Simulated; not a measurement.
According to r²SCAN+D4 in a plane-wave PAW code, Al in the fcc (Cu type) structure (Fm-3m) relaxes to a = 3.975 Å. Al has 12 nearest neighbours from 2.81 Å (cuboctahedral).

Electronic character: metallic (no gap).

Measured, for comparison: a (Å) 4.018 [static lattice; 0 K; as given in Daniel Mejia-Rodriguez, S. B. Trickey, Physical review. B. (2018), arXiv:1807.09216] against 3.975. The calculation is for a static lattice.

The r²SCAN+D4 relaxation kept the symmetry of its start. The pairwise dispersion correction was not fitted to metals.

Potentials: the earlier of the program's two PAW sets. The files were generated under PBE; for other functionals the program regenerates the frozen cores, and for LDA and PBEsol the local potential too.
